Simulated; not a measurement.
**Data sheet: AlNi (DFT)**

AlNi:
```
CELL_PARAMETERS angstrom
      2.86216     0.00000     0.00000
      0.00000     2.86216     0.00000
      0.00000     0.00000     2.86216
ATOMIC_POSITIONS crystal
  Ni 0.00000 0.00000 0.00000
  Al 0.50000 0.50000 0.50000
```

Space group Pm-3m (No. 221), CsCl type; conventional cell a = b = c = 2.8622 Å, α = β = γ = 90.00°.

Method: PBEsol in a plane-wave PAW code. The cell and atoms are relaxed at this level. Other levels are named where they apply.

### Cell and energy

```
Property                                                      Result
-----------------------------------------------------  -------------
Volume per atom                                             11.72 Å³
Density                                                   6.07 g/cm³
Formation energy from the elements (no fitted shifts)  -0.67 eV/atom
```

### Electronic structure

```
Property                                                                     Value
------------------------------------  --------------------------------------------
Electronic character                                             metallic (no gap)
Density of states at the Fermi level  0.41 states/eV per atom (mean over ±0.08 eV)
```

### Magnetism

```
Item                                               Value
--------------  ----------------------------------------
Magnetic order  non-magnetic (starting moments vanished)
```

### Mechanics

```
Item                                                                           Value
--------------------------------------------  --------------------------------------
Bulk modulus (Birch–Murnaghan fit)                                           173 GPa
Pressure derivative B′                                                           4.3
Elastic constants (relaxed ions, GPa)                C11 = 224, C12 = 147, C44 = 128
Mechanical stability                          stable (all eigenvalues of C positive)
Hill bulk and shear moduli                                          173 and 79.2 GPa
Young's modulus                                                              206 GPa
Poisson's ratio                                                                 0.30
Debye temperature from the elastic constants                                   529 K
```

### Phonons

```
Property                                       Result
-----------------------------  ----------------------
Highest zone-centre frequency                302 cm⁻¹
Zone-centre stability          no imaginary mode at Γ
```

Measured values beside these (the calculation is for a static lattice, so differences also hold thermal and zero-point effects unless the basis says static lattice):

| quantity | measured | PBEsol | basis and source |
|---|---|---|---|
| a (Å) | 2.882 | 2.862 | static lattice; 0 K; as given in H. Levämäki, M. P. J. Punkkinen, K. Kokko et al., Physical Review B (2014), arXiv:1402.3671 |
| B₀ (GPa) | 156 | 173 | room temperature; as given in arXiv:1910.09660 |
| ΔH_f (eV/atom) | -0.64 | -0.67 | room temperature; 298 K; as given in Amanda Wang, Ryan Kingsbury, Matthew McDermott et al., Scientific Reports (2021), doi:10.1038/s41598-021-94550-5 |

The cell was relaxed with PBEsol under the symmetry of its start. The workflow began spin-polarised and lost its moments. As this level gives no gap, shear constants depend on the k-mesh and smearing (Fermi–Dirac, 0.1 eV here). As this level gives no gap, phonon frequencies hold no LO–TO term and depend on the k-mesh and smearing (Fermi–Dirac, 0.1 eV here). The references are the lowest solids computed at this level, not always the standard phases.

Potentials: the earlier of the program's two PAW sets. The files were generated under PBE; for other functionals the program regenerates the frozen cores, and for LDA and PBEsol the local potential too.
